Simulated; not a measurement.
# AlH₄+ (triplet): correlated methods under varied settings at scale of all distances = 1.319, part 2 of 2

Gaussian basis; the settings change from run to run.

### 9 NEVPT2(4,3)/def2-SVP

in.yaml

```yaml
crystal:
  periodic: [false, false, false]
  atoms:
    - {symbol: Al, position_ang: [0.000000, 0.000000, 0.000000]}
    - {symbol: H, position_ang: [0.819336, 1.860356, 0.825583]}
    - {symbol: H, position_ang: [-0.824313, -1.856382, 0.829565]}
    - {symbol: H, position_ang: [-0.830832, 1.851244, -0.834530]}
    - {symbol: H, position_ang: [0.835809, -1.855218, -0.820618]}
basis:
  gaussian: {orbitals: def2-SVP, point_charges: [{charge: -1.00, position_ang: [3.569, -0.625, -0.509]}]}
total_charge: 1
magnetization: {spin_polarized: false, initial_magnetization: 2}
correlation: {method: sc_nevpt2, electrons: valence, active_space: {window: {electrons: 4, orbitals: 3}, states: [{multiplicity: 3, weights: [1, 0.5]}], root: 0}}
accuracy: high
output: {forces: true}
```

Launch:

```
$ dft run in.yaml --threads 1 --pin off --events-out ev --progress --plain --max-ram 2393MiB
```

The program printed:

```text
Functional definition: HF
  name "HF"
  cite "Fock, Z. Phys. 61, 126 (1930) doi:10.1007/BF01340294"
  parent pbe
  exchange = exact_x
  correlation = 0
739 factors; integrals over basis functions are off by at most 4.0e-9 eV
mean field evaluation 1: about -6630.9754 eV, gradient 6.7e0 eV
mean field evaluation 2: about -6630.9779 eV, gradient 6.7e0 eV
mean field evaluation 4: about -6631.5690 eV, gradient 1.7e0 eV
mean field evaluation 8: about -6631.8836 eV, gradient 1.2e0 eV
mean field evaluation 16: about -6631.9885 eV, gradient 2.6e-7 eV
mean field -6631.98847818 eV, -243.7210812498 hartree, gradient 2.5e-8 eV, S^2 2.000000; 0 other end points of the search recorded, 0 dependent functions left out
reference -6631.98847818 eV, -243.7210812498 hartree; 9, 7 occupied and 29, 31 virtual orbitals, 739 factors
state -6631.71489125 eV, -243.7110271158 hartree
state -6628.58992841 eV, -243.5961868493 hartree
state -6631.71489125 eV, -243.7110271158 hartree; corrected -6633.80539774 eV, -243.7878518121 hartree
state -6628.58992841 eV, -243.5961868493 hartree; corrected -6631.25086854 eV, -243.6939745955 hartree
the calculation of the forces begins
Total energy: -6633.80539774 eV, -243.7878518121 hartree
Atom 0 at     0.000000     0.000000     0.000000 Å, force     0.141707    -0.045276     0.441820 eV/Å
Atom 1 at     0.819336     1.860356     0.825583 Å, force    -0.537214    -1.509707    -0.576037 eV/Å
Atom 2 at    -0.824313    -1.856382     0.829565 Å, force     0.929630     2.484681    -0.945531 eV/Å
Atom 3 at    -0.830832     1.851244    -0.834530 Å, force     0.836732    -2.039236     0.754429 eV/Å
Atom 4 at     0.835809    -1.855218    -0.820618 Å, force    -0.076893     0.949029     0.179490 eV/Å
Dipole moment:     0.422934    -0.117755    -0.131242 e Å
```

It took 0.72 s on 1 thread of Arm Neoverse V2, shared host.

From the report: 9 determinants; active occupations (of the averaged states) 1.67, 1.33, 1.00.

### 10 BCCD on UHF/cc-pVDZ

in.yaml

```yaml
crystal:
  periodic: [false, false, false]
  atoms:
    - {symbol: Al, position_ang: [0.000000, 0.000000, 0.000000]}
    - {symbol: H, position_ang: [0.819336, 1.860356, 0.825583]}
    - {symbol: H, position_ang: [-0.824313, -1.856382, 0.829565]}
    - {symbol: H, position_ang: [-0.830832, 1.851244, -0.834530]}
    - {symbol: H, position_ang: [0.835809, -1.855218, -0.820618]}
basis:
  gaussian: {orbitals: cc-pVDZ}
total_charge: 1
magnetization: {spin_polarized: true, initial_magnetization: 2}
correlation: {method: bccd, electrons: outside_noble_gas}
accuracy: high
```

Same command.

The program printed:

```text
Functional definition: HF
  name "HF"
  cite "Fock, Z. Phys. 61, 126 (1930) doi:10.1007/BF01340294"
  parent pbe
  exchange = exact_x
  correlation = 0
805 factors; integrals over basis functions are off by at most 3.5e-9 eV
mean field evaluation 1: about -6629.3805 eV, gradient 6.4e0 eV
mean field evaluation 2: about -6629.3812 eV, gradient 6.4e0 eV
mean field evaluation 4: about -6630.4494 eV, gradient 1.7e0 eV
mean field evaluation 8: about -6630.6122 eV, gradient 3.9e-4 eV
mean field evaluation 16: about -6630.4493 eV, gradient 1.7e0 eV
mean field evaluation 32: about -6628.8016 eV, gradient 2.8e-1 eV
mean field evaluation 64: about -6628.8028 eV, gradient 1.7e-4 eV
mean field -6630.61215344 eV, -243.6705022487 hartree, gradient 7.3e-9 eV, S^2 2.327388; 4 other end points of the search recorded, 0 dependent functions left out
determinant -6630.61215344 eV, -243.6705022487 hartree, with singles and doubles -6633.19241760 eV, -243.7653252075 hartree
determinant -6628.80281880 eV, -243.6040104269 hartree, with singles and doubles -6631.42382561 eV, -243.7003306507 hartree
5 core orbitals not correlated: weight in the atoms' cores, before any rotation towards them, 1.000 or more for the frozen orbitals, at most 0.000 for the correlated occupied ones
reference -6630.61215344 eV, -243.6705022487 hartree; 4, 2 occupied and 29, 31 virtual orbitals, 805 factors
second order -1.35831258 eV of doubles, -0.00000000 eV of singles
cycle   1  -2.58364267 eV  change   -1.8e-1 eV  update   4.7e-2
cycle   2  -2.56252499 eV  change    2.1e-2 eV  update   1.5e-2
cycle   3  -2.55282857 eV  change    9.7e-3 eV  update   7.7e-3
cycle   4  -2.55370267 eV  change   -8.7e-4 eV  update   3.4e-3
cycle   5  -2.55584687 eV  change   -2.1e-3 eV  update   1.3e-3
cycle   6  -2.55783184 eV  change   -2.0e-3 eV  update   5.7e-4
cycle   7  -2.55862350 eV  change   -7.9e-4 eV  update   2.5e-4
cycle   8  -2.55901243 eV  change   -3.9e-4 eV  update   1.4e-4
cycle   9  -2.55918283 eV  change   -1.7e-4 eV  update   7.4e-5
cycle  10  -2.55923216 eV  change   -4.9e-5 eV  update   3.2e-5
cycle  11  -2.55923841 eV  change   -6.3e-6 eV  update   1.1e-5
cycle  12  -2.55924078 eV  change   -2.4e-6 eV  update   4.4e-6
cycle  13  -2.55924205 eV  change   -1.3e-6 eV  update   2.4e-6
cycle  14  -2.55924205 eV  change   -3.0e-9 eV  update   1.2e-6
cycle  15  -2.55924209 eV  change   -4.2e-8 eV  update   6.3e-7
cycle  16  -2.55924170 eV  change    4.0e-7 eV  update   4.3e-7
cycle  17  -2.55924166 eV  change    4.2e-8 eV  update   3.1e-7
cycle  18  -2.55924173 eV  change   -7.6e-8 eV  update   2.2e-7
cycle  19  -2.55924184 eV  change   -1.1e-7 eV  update   1.4e-7
cycle  20  -2.55924185 eV  change   -5.7e-9 eV  update   8.4e-8
cycle  21  -2.55924183 eV  change    1.3e-8 eV  update   6.3e-8
cycle  22  -2.55924184 eV  change   -5.4e-9 eV  update   1.0e-7
cycle  23  -2.55924186 eV  change   -2.1e-8 eV  update   4.1e-8
cycle  24  -2.55924188 eV  change   -1.5e-8 eV  update   1.4e-8
cycle  25  -2.55924188 eV  change   -3.3e-9 eV  update   7.8e-9
cycle  26  -2.55924188 eV  change   -2.6e-9 eV  update   4.8e-9
cycle  27  -2.55924188 eV  change   -2.6e-9 eV  update   2.8e-9
cycle  28  -2.55924189 eV  change   -2.8e-9 eV  update   1.5e-9
cycle  29  -2.55924189 eV  change   -1.4e-9 eV  update  7.7e-10
cycle  30  -2.55924189 eV  change  -5.5e-10 eV  update  3.8e-10
cycle  31  -2.55924189 eV  change  -2.3e-10 eV  update  1.6e-10
WARN: the results are in doubt because among natural orbitals full CI differs from the method by -0.144 eV
Total energy: -6633.17139533 eV, -243.7645526534 hartree
In doubt: among natural orbitals full CI differs from the method by -0.144 eV
```

It took 1.6 s on 1 thread of Arm Neoverse V2, shared host.

From the report: ⟨S²⟩ of the determinant 2.327 (pure triplet: 2.00); correlation -2.5592 eV; largest double amplitude 0.18. The program marks this result as in doubt; its last lines say why.

### 11 The runs in one table

Where basis and cores are those of an earlier FCI/cc-pVDZ run (-6633.3660 eV), and the state is the same kind, the miss against it is given. † marks a result that the program doubts.

```
                                                                  level         correlated  functions  energy (eV)  from FCI (meV)    time
                                         MRCISD+Q(relaxed)(2,3)/6-31G †                all         21   -6632.0920                  0.57 s
                                              CCSD(T) on ROHF/6-31++G**            valence         47   -6632.5869                   3.5 s
                                                 MRCISD+Q(4,3)/STO-3G †            valence         13   -6553.9308                  0.18 s
                                                    CASSCF(8,6)/cc-pVDZ                            38   -6631.1646          2201.4   1.3 s
                           NEVPT2(6,7)/cc-pVDZ (mean of several states)  outside noble gas         38   -6632.3219                     7 s
                                     CCSD(T)/cc-pVDZ (on PBE0 orbitals)            valence         38   -6633.2648           101.2   2.3 s
            MP2 on ROHF/cc-pVDZ (beside a point charge, relativity set)  outside noble gas         38   -6646.2149                  0.36 s
NEVPT2(4,3)/def2-SVP (lowest root of an average, beside a point charge)            valence         38   -6633.8054                  0.72 s
                                                  BCCD on UHF/cc-pVDZ †  outside noble gas         38   -6633.1714           194.6   1.6 s
```

### 12 Outcome

What follows sums up all 2 parts.

| quantity | value |
| --- | --- |
| runs | 9 |
| quickest | MRCISD+Q(4,3)/STO-3G †, 0.18 s |
| slowest | NEVPT2(6,7)/cc-pVDZ (mean of several states), 7 s |

**Reading.** Total energies in different bases, with other cores or another treatment of relativity can't be set against each other. NEVPT2(6,7)/cc-pVDZ (mean of several states) took 39 times as long as MRCISD+Q(4,3)/STO-3G †; the jobs differ in more than the method. Among the correlated runs with a miss given, it spans +101 to +195 meV. Hartree-Fock, CASSCF and CASCI lack dynamic correlation by design. Cores frozen from Kohn-Sham orbitals shift the total energy.
